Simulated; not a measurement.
# MgF+ (singlet): correlated methods under varied settings at distance F1–Mg2 = 2.111 Å

What do other methods and options give for MgF+ (singlet) at this geometry, and how long do they take?

Computed with an electronic-structure code, Gaussian basis. Level: the settings change from run to run.

41 further runs of the same task are left out: 22 for a known fault of the program, 15 that didn't finish, 4 set aside as unsound or not needed. Runs told in other sessions of the task aren't counted.

### 1 The geometry

The geometry derives from a PBE0/def2-TZVP stationary point (not a proven minimum). One bond is set to the value named and the two fragments are kept rigid.

2 atoms, charge 1, spin multiplicity 1.

Atoms are counted from 1 here; the program's logs count them from 0.

Bond lengths: F1–Mg2 2.111 Å.

### 2 HF/pcseg-2

in.yaml

```yaml
crystal:
  periodic: [false, false, false]
  atoms:
    - {symbol: F, position_ang: [0.000000, 0.000000, 0.000000]}
    - {symbol: Mg, position_ang: [0.000000, 0.000000, 2.111000]}
basis:
  gaussian: {orbitals: pcseg-2, point_charges: [{charge: -0.50, position_ang: [2.938, -0.886, -0.748]}]}
total_charge: 1
magnetization: {spin_polarized: true, initial_magnetization: 0}
hamiltonian: {xc: hf, pseudopotentials: {relativity: none}}
scf: {lower_state_search: full}
output: {orbitals: {seedname: orbitals}}
```

Launch:

```bash
dft run in.yaml --threads 1 --pin off --events-out ev --progress --plain --max-ram 2393MiB
```

The log of the run:

```text
Functional definition: HF
  name "HF"
  cite "Fock, Z. Phys. 61, 126 (1930) doi:10.1007/BF01340294"
  parent pbe
  exchange = exact_x
  correlation = 0
425 factors; their error is unknown
mean field evaluation 1: about -8120.4473 eV, gradient 6.2e1 eV
mean field evaluation 2: about -8070.5562 eV, gradient 1.1e2 eV
mean field evaluation 4: about -8131.6686 eV, gradient 3.1e0 eV
mean field evaluation 8: about -8131.7792 eV, gradient 5.5e-2 eV
mean field evaluation 16: about -8116.5055 eV, gradient 3.9e1 eV
mean field evaluation 32: about -8118.8431 eV, gradient 3.7e1 eV
mean field evaluation 64: about -8131.5439 eV, gradient 4.9e-1 eV
mean field evaluation 96: about -8127.9189 eV, gradient 2.7e0 eV
mean field evaluation 128: about -8131.8207 eV, gradient 2.7e0 eV
mean field -8132.04093967 eV, -298.8469924377 hartree, gradient 1.8e-5 eV, S^2 0.000000; 2 other end points of the search recorded, 0 dependent functions left out
reference -8132.04093967 eV, -298.8469924377 hartree; 10, 10 occupied and 39, 39 virtual orbitals, 425 factors
Total energy: -8132.04093967 eV, -298.8469924377 hartree
```

Run time: 0.67 s. Hardware: 1 thread of AMD EPYC 7B13, shared host.

From the report: ⟨S²⟩ of the determinant 0.000 (pure singlet: 0.00).

### 3 MP2 on RHF/6-31G*

in.yaml

```yaml
crystal:
  periodic: [false, false, false]
  atoms:
    - {symbol: F, position_ang: [0.000000, 0.000000, 0.000000]}
    - {symbol: Mg, position_ang: [0.000000, 0.000000, 2.111000]}
basis:
  gaussian: {orbitals: "6-31G*"}
total_charge: 1
magnetization: {spin_polarized: false}
correlation: {method: mp2, electrons: valence}
```

Same command.

The log of the run:

```text
Functional definition: HF
  name "HF"
  cite "Fock, Z. Phys. 61, 126 (1930) doi:10.1007/BF01340294"
  parent pbe
  exchange = exact_x
  correlation = 0
262 factors; integrals over basis functions are off by at most 3.3e-4 eV
mean field evaluation 1: about -8118.7974 eV, gradient 8.0e1 eV
mean field evaluation 2: about -8118.8003 eV, gradient 8.0e1 eV
mean field evaluation 4: about -8129.1369 eV, gradient 1.1e1 eV
mean field evaluation 8: about -8129.3784 eV, gradient 1.0e-1 eV
mean field -8129.37847524 eV, -298.7491486746 hartree, gradient 7.2e-6 eV, S^2 0.000000; 0 other end points of the search recorded, 0 dependent functions left out
2 core orbitals not correlated: weight in the atoms' cores, before any rotation towards them, 1.000 or more for the frozen orbitals, at most 0.000 for the correlated occupied ones
reference -8129.37847524 eV, -298.7491486746 hartree; 8, 8 occupied and 24, 24 virtual orbitals, 262 factors
second order -5.72787296 eV of doubles, -0.00000000 eV of singles
Total energy: -8135.10634820 eV, -298.9596441232 hartree
```

Run time: 0.15 s. Hardware: 1 thread of AMD EPYC 7B13, shared host.

### 4 BCCD(T) on UHF/cc-pVDZ

in.yaml

```yaml
crystal:
  periodic: [false, false, false]
  atoms:
    - {symbol: F, position_ang: [0.000000, 0.000000, 0.000000]}
    - {symbol: Mg, position_ang: [0.000000, 0.000000, 2.111000]}
basis:
  gaussian: {orbitals: cc-pVDZ}
total_charge: 1
magnetization: {spin_polarized: true, initial_magnetization: 0}
correlation: {method: bccd_t, electrons: outside_noble_gas}
```

Launched as before.

The log of the run, shortened:

```text
Functional definition: HF
  name "HF"
  cite "Fock, Z. Phys. 61, 126 (1930) doi:10.1007/BF01340294"
  parent pbe
[...]
291 factors; integrals over basis functions are off by at most 8.8e-4 eV
[...]
mean field -8129.91701641 eV, -298.7689396974 hartree, gradient 2.4e-6 eV, S^2 0.000000; 8 other end points of the search recorded, 0 dependent functions left out
determinant -8129.91701641 eV, -298.7689396974 hartree, with singles and doubles -8135.82429320 eV, -298.9860281153 hartree
determinant -8129.03287967 eV, -298.7364482715 hartree, with singles and doubles -8133.28219600 eV, -298.8926077663 hartree
6 core orbitals not correlated: weight in the atoms' cores, before any rotation towards them, 1.000 or more for the frozen orbitals, at most 0.000 for the correlated occupied ones
reference -8129.91701641 eV, -298.7689396974 hartree; 4, 4 occupied and 22, 22 virtual orbitals, 291 factors
second order -5.94211520 eV of doubles, -0.00000000 eV of singles
cycle   1  -5.85112065 eV  change    3.5e-2 eV  update   3.4e-2
[...]
cycle  14  -5.87516861 eV  change   -4.2e-6 eV  update   5.3e-6
perturbative correction -0.18221333 eV, -0.0066962165 hartree
Total energy: -8135.97439836 eV, -298.9915443782 hartree
```

It took 1.4 s on 1 thread of AMD EPYC 7B13, shared host.

From the report: ⟨S²⟩ of the determinant 0.000 (pure singlet: 0.00); correlation -6.0574 eV; largest double amplitude 0.04.

### 5 CCSDT(Q)/B on UHF/cc-pVDZ

Edit in.yaml of step 4 so:

```diff
@@ -9,2 +9,3 @@
 magnetization: {spin_polarized: true, initial_magnetization: 0}
-correlation: {method: bccd_t, electrons: outside_noble_gas}
+correlation: {method: ccsdt_q_b, electrons: outside_noble_gas, diis_vectors: 2}
+accuracy: high
```

Launched as before.

The log of the run, shortened:

```text
Functional definition: HF
  name "HF"
  cite "Fock, Z. Phys. 61, 126 (1930) doi:10.1007/BF01340294"
  parent pbe
[...]
572 factors; integrals over basis functions are off by at most 2.9e-9 eV
[...]
mean field -8129.91713063 eV, -298.7689438947 hartree, gradient 1.1e-8 eV, S^2 0.000000; 8 other end points of the search recorded, 0 dependent functions left out
determinant -8129.91713063 eV, -298.7689438947 hartree, with singles and doubles -8135.82443267 eV, -298.9860332409 hartree
determinant -8129.03295526 eV, -298.7364510495 hartree, with singles and doubles -8133.28228207 eV, -298.8926109294 hartree
6 core orbitals not correlated: weight in the atoms' cores, before any rotation towards them, 1.000 or more for the frozen orbitals, at most 0.000 for the correlated occupied ones
reference -8129.91713063 eV, -298.7689438947 hartree; 4, 4 occupied and 22, 22 virtual orbitals, 572 factors
second order -5.94214339 eV of doubles, -0.00000000 eV of singles
cycle   1  -5.65960414 eV  change    2.8e-1 eV  update   1.2e-1
[...]
cycle  55  -6.06304974 eV  change  -3.2e-11 eV  update  7.4e-10
perturbative correction -0.01418452 eV, -0.0005212716 hartree
Total energy: -8135.99436489 eV, -298.9922781347 hartree
```

Run time: 9.5 s. Hardware: 1 thread of AMD EPYC 7B13, shared host.

From the report: ⟨S²⟩ of the determinant 0.000 (pure singlet: 0.00); correlation -6.0772 eV; T1 0.036; largest double amplitude 0.06.

### 6 BCCD(T)/pcseg-2

in.yaml

```yaml
crystal:
  periodic: [false, false, false]
  atoms:
    - {symbol: F, position_ang: [0.000000, 0.000000, 0.000000]}
    - {symbol: Mg, position_ang: [0.000000, 0.000000, 2.111000]}
basis:
  gaussian: {orbitals: pcseg-2}
total_charge: 1
magnetization: {spin_polarized: true, initial_magnetization: 0}
hamiltonian: {xc: {name: PBE}}
correlation: {method: bccd_t, electrons: outside_noble_gas}
accuracy: high
output: {forces: true}
```

Same command.

The log of the run, shortened:

```text
Functional definition: PBE
  name "PBE"
  cite "Perdew, Burke & Ernzerhof, Phys. Rev. Lett. 77, 3865 (1996) doi:10.1103/PhysRevLett.77.3865"
  parent pbe
[...]
714 factors; integrals over basis functions are off by at most 3.6e-9 eV
[...]
mean field -8148.78226171 eV, -299.4622246747 hartree, gradient 3.5e-9 eV, S^2 0.000000; 11 other end points of the search recorded, 0 dependent functions left out
6 core orbitals not correlated: weight in the atoms' cores, before any rotation towards them, 1.000 or more for the frozen orbitals, at most 0.000 for the correlated occupied ones
reference -8129.96813804 eV, -298.7708183828 hartree; 4, 4 occupied and 39, 39 virtual orbitals, 714 factors
second order -8.41000929 eV of doubles, -0.60517302 eV of singles
cycle   1  -7.46411229 eV  change     1.5e0 eV  update   2.0e-1
[...]
cycle  24  -8.15450787 eV  change  -8.5e-11 eV  update  7.5e-10
perturbative correction -0.29826777 eV, -0.0109611384 hartree
[...]
Total energy: -8138.42091369 eV, -299.0814521582 hartree
Atom 0 at     0.000000     0.000000     0.000000 Å, force    -0.000000    -0.000000     4.196994 eV/Å
Atom 1 at     0.000000     0.000000     2.111000 Å, force    -0.000000     0.000000    -4.196994 eV/Å
Dipole moment:     0.000000    -0.000000     2.347544 e Å
```

Wall time 16 s (1 thread of AMD EPYC 7B13, shared host); peak memory 0.32 GiB.

From the report: ⟨S²⟩ of the determinant 0.000 (pure singlet: 0.00); correlation -8.4528 eV; largest double amplitude 0.03.

### 7 All runs side by side

Where basis and cores are those of an earlier RCCSDTQ/cc-pVDZ run (-8135.9979 eV), and the records show the same count of frozen orbitals and kind of state, the miss against it is given; a blank cell means that this couldn't be shown.

```csv
level,correlated,functions,energy (eV),from RCCSDTQ (meV),time
HF/pcseg-2 (beside a point charge),,49,-8132.0409,,0.67 s
MP2 on RHF/6-31G*,valence,34,-8135.1063,,0.15 s
BCCD(T) on UHF/cc-pVDZ,outside noble gas,32,-8135.9744,23.5,1.4 s
CCSDT(Q)/B on UHF/cc-pVDZ,outside noble gas,32,-8135.9944,3.5,9.5 s
BCCD(T)/pcseg-2 (on PBE orbitals),outside noble gas,49,-8138.4209,,16 s
```

### 8 Results

| quantity | value |
| --- | --- |
| runs | 5 |
| quickest | MP2 on RHF/6-31G*, 0.15 s |
| slowest | BCCD(T)/pcseg-2 (on PBE orbitals), 16 s |

**Reading.** Total energies in different bases, with other cores or another treatment of relativity can't be set against each other. BCCD(T)/pcseg-2 (on PBE orbitals) took 107 times as long as MP2 on RHF/6-31G*; the jobs differ in more than the method. Among the correlated runs with a miss given, it spans +3 to +23 meV.
